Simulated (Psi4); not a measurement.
# CH2F2 (difluoromethane): revPBE/aug-cc-pVDZ

Aim: the energy change on altering one bond length of CH2F2 (difluoromethane) at revPBE/aug-cc-pVDZ, from 2 runs. Input form: a Python script.

The results are computed with Psi4 1.11.

**What was measured.**

NIST CCCBDB quotes, for the gas: dipole moment 1.97 D.

The results are compared with them further down.

### Step 1. Starting point

CH2F2: 5 atoms, total charge 0, spin state singlet. As SMILES, `FCF`. The coordinates come from a PBE0-D4/def2-TZVP relaxation.

Bond lengths: F1–C2 1.351 Å, C2–F3 1.351 Å, C2–H4 1.093 Å, C2–H5 1.094 Å. Angles: F1–C2–F3 108.6°, F1–C2–H4 108.8°, F1–C2–H5 108.8°, F3–C2–H4 108.8°, F3–C2–H5 108.8°, H4–C2–H5 113.0°.

### Step 2. The energy at revPBE/aug-cc-pVDZ

Contents of run.py:

```python
import psi4

psi4.set_memory(1600000000)
psi4.set_num_threads(1)
psi4.core.set_output_file('ch2f2.out', False)

mol = psi4.geometry("""
0 1
F     -1.073300     0.191200     0.698300
C      0.010100    -0.016900    -0.082300
F      1.090500    -0.179200     0.713200
H     -0.142700    -0.932900    -0.659500
H      0.165300     0.864200    -0.711100
units angstrom
symmetry c1
no_reorient
no_com
""")

options = {'reference': 'rks', 'puream': True, 'e_convergence': 1e-09, 'd_convergence': 1e-08, 'scf_type': 'pk', 'dft_radial_points': 99, 'dft_spherical_points': 590}
psi4.set_options(options)

energy_value, wavefunction = psi4.energy('revpbe/aug-cc-pVDZ', return_wfn=True)
psi4.oeprop(wavefunction, 'MULLIKEN_CHARGES', 'MAYER_INDICES', 'WIBERG_LOWDIN_INDICES', title='REVPBE')
print(f'total energy {energy_value:.8f} hartree = {energy_value * 27.211386:.5f} eV')
```

Started as:

```
$ python run.py
```

ch2f2.out:

```text
[...]
  Running in c1 symmetry.
[...]
  Nuclear repulsion =   77.468210530799936
[...]
  Multiplicity = 1
[...]
  Nalpha       = 13
  Nbeta        = 13
[...]
    Number of basis functions: 87
[...]
   @RKS iter   1:  -238.84447950205148   -2.24633e-01   5.18040e-03 DIIS/ADIIS
[...]
   @RKS iter  11:  -238.93968930777899   -6.82121e-13   1.18999e-09 DIIS
[...]
    Orbital Energies [Eh]
    ---------------------
    Doubly Occupied:
       1A    -24.312663     2A    -24.312651     3A    -10.064776
       4A     -1.168806     5A     -1.112573     6A     -0.647453
       7A     -0.497236     8A     -0.495264     9A     -0.495087
      10A     -0.367186    11A     -0.364005    12A     -0.349915
      13A     -0.296651
[...]
  @RKS Final Energy:  -238.93968930777899
   => Energetics <=
    Nuclear Repulsion Energy =             77.4682105307999365
    One-Electron Energy =                -484.4372154678662241
    Two-Electron Energy =                 195.0128562284376699
    DFT Exchange-Correlation Energy =     -26.9835405991503592
    Empirical Dispersion Energy =           0.0000000000000000
    VV10 Nonlocal Energy =                  0.0000000000000000
    Total Energy =                       -238.9396893077789912
[...]
 Multipole Moments:
 ------------------------------------------------------------------------------------
     Multipole            Electronic (a.u.)      Nuclear  (a.u.)        Total (a.u.)
 ------------------------------------------------------------------------------------
 L = 1.  Multiply by 2.5417464519 to convert [e a0] to [Debye]
 Dipole X            :         -0.4484545            0.4497548            0.0013003
 Dipole Y            :          0.0972383           -0.1173520           -0.0201137
 Dipole Z            :        -21.1742471           20.4829304           -0.6913167
 Magnitude           :                                                    0.6916105
[...]
  Mulliken Charges: (a.u.)
   Center  Symbol    Alpha    Beta     Spin     Total
       1     F     4.67172  4.67172  0.00000 -0.34344
       2     C     2.36502  2.36502  0.00000  1.26997
       3     F     4.67173  4.67173  0.00000 -0.34346
       4     H     0.64583  0.64583  0.00000 -0.29165
       5     H     0.64571  0.64571  0.00000 -0.29141
   Total alpha = 13.00000, Total beta = 13.00000, Total charge =  0.00000
  Mayer Bond Indices:
[...]
```

The script printed:

```text
total energy -238.93968931 hartree = -6501.88012 eV
```

Wall time 17 s (1 thread of AMD EPYC 7R43 (Zen 3), shared host); peak memory 1 GiB.

### Step 3. The distorted shape: energy and gradient at revPBE/aug-cc-pVDZ

Contents of calc.py:

```python
import psi4

psi4.set_memory(1600000000)
psi4.set_num_threads(1)
psi4.core.set_output_file('run.log', False)

molecule = psi4.geometry("""
0 1
F
C 1 1.351443
F 2 1.351453 1 108.62521
H 2 1.093418 1 108.77661 3 118.2484
H 2 2.4058 4 113.03468 3 120.9194
symmetry c1
""")

psi4.set_options({
    'puream': True,
    'e_convergence': 1e-09,
    'd_convergence': 1e-08,
    'scf_type': 'pk',
    'dft_radial_points': 99,
    'dft_spherical_points': 590,
})

E = psi4.gradient('revpbe/aug-cc-pVDZ', molecule=molecule)
print('gradient / Eh bohr^-1')
print(E.np.round(6))
```

Started as:

```
$ python calc.py
```

run.log:

```text
[...]
  Running in c1 symmetry.
[...]
  Nuclear repulsion =   74.049095694763878
[...]
  Multiplicity = 1
[...]
  Nalpha       = 13
  Nbeta        = 13
[...]
    Number of basis functions: 87
[...]
   @RKS iter   1:  -238.56910103662503   -1.31760e-01   6.42215e-03 ADIIS/DIIS
[...]
   @RKS iter  13:  -238.78807403222334   -4.14957e-12   1.52634e-09 DIIS
[...]
    Orbital Energies [Eh]
    ---------------------
    Doubly Occupied:
       1A    -24.356038     2A    -24.356024     3A    -10.120274
       4A     -1.202899     5A     -1.147924     6A     -0.655352
       7A     -0.530190     8A     -0.524377     9A     -0.468356
      10A     -0.402234    11A     -0.382957    12A     -0.379650
      13A     -0.240193
[...]
  @RKS Final Energy:  -238.78807403222334
   => Energetics <=
    Nuclear Repulsion Energy =             74.0490956947638779
    One-Electron Energy =                -476.8860596112214125
    Two-Electron Energy =                 190.8040323009337840
    DFT Exchange-Correlation Energy =     -26.7551424166995950
    Empirical Dispersion Energy =           0.0000000000000000
    VV10 Nonlocal Energy =                  0.0000000000000000
    Total Energy =                       -238.7880740322233351
[...]
 Multipole Moments:
 ------------------------------------------------------------------------------------
     Multipole            Electronic (a.u.)      Nuclear  (a.u.)        Total (a.u.)
 ------------------------------------------------------------------------------------
 L = 1.  Multiply by 2.5417464519 to convert [e a0] to [Debye]
 Dipole X            :          1.6190938           -1.0264981            0.5925957
 Dipole Y            :         -2.5518420            2.6727700            0.1209280
 Dipole Z            :         -1.8329988            1.9198236            0.0868248
 Magnitude           :                                                    0.6110088
[...]
  -Total Gradient:
     Atom            X                  Y                   Z
    ------   -----------------  -----------------  -----------------
       1        0.009604937789    -0.004440559016    -0.000945453551
       2        0.015446604521     0.003964867290     0.002837549435
       3        0.009605423428    -0.002315505869    -0.003903027001
       4        0.000660714901    -0.015244239144    -0.010945949217
       5       -0.035329849077     0.018022276924     0.012947428319
[...]
```

Standard output:

```text
gradient / Eh bohr^-1
[[ 0.009605 -0.004441 -0.000945]
 [ 0.015447  0.003965  0.002838]
 [ 0.009605 -0.002316 -0.003903]
 [ 0.000661 -0.015244 -0.010946]
 [-0.03533   0.018022  0.012947]]
```

It took 25 s on 1 thread of AMD EPYC 7R43 (Zen 3), shared host; peak memory 1 GiB.

### Step 4. Summary of results

At revPBE/aug-cc-pVDZ:

| quantity | value |
| --- | --- |
| first shape: total energy | -238.93969 Eh |
| first shape: dipole moment | 1.76 D |
| first shape: HOMO energy | -8.07 eV |
| first shape: LUMO energy | -0.48 eV |
| first shape: HOMO–LUMO gap | 7.59 eV |
| distorted shape: total energy | -238.78807 Eh |
| distorted shape: dipole moment | 1.55 D |
| distorted shape: HOMO energy | -6.54 eV |
| distorted shape: LUMO energy | -4.38 eV |
| distorted shape: HOMO–LUMO gap | 2.15 eV |
| distorted shape: largest force on an atom | 2.145 eV/Å |
| energy change with the C2–H5 bond stretched from 1.094 to 2.406 Å | 4.126 eV |

One bond (distorted shape) is far stretched, which a spin-restricted single reference describes badly; a broken-symmetry solution may lie lower. With the C2–H5 bond stretched from 1.094 to 2.406 Å the energy rises by 4.13 eV (95 kcal/mol). The first shape isn't relaxed at this level, so the change isn't measured from a minimum. A restricted reference can't describe the breaking bond well at this length. Mulliken charges (first shape) run from -0.34 on F3 to +1.27 on C2; in a basis this large or diffuse they mean little. Experiment gives 1.97 D for the dipole moment (NIST CCCBDB), so the computed value is 0.21 D (11 %) too low.
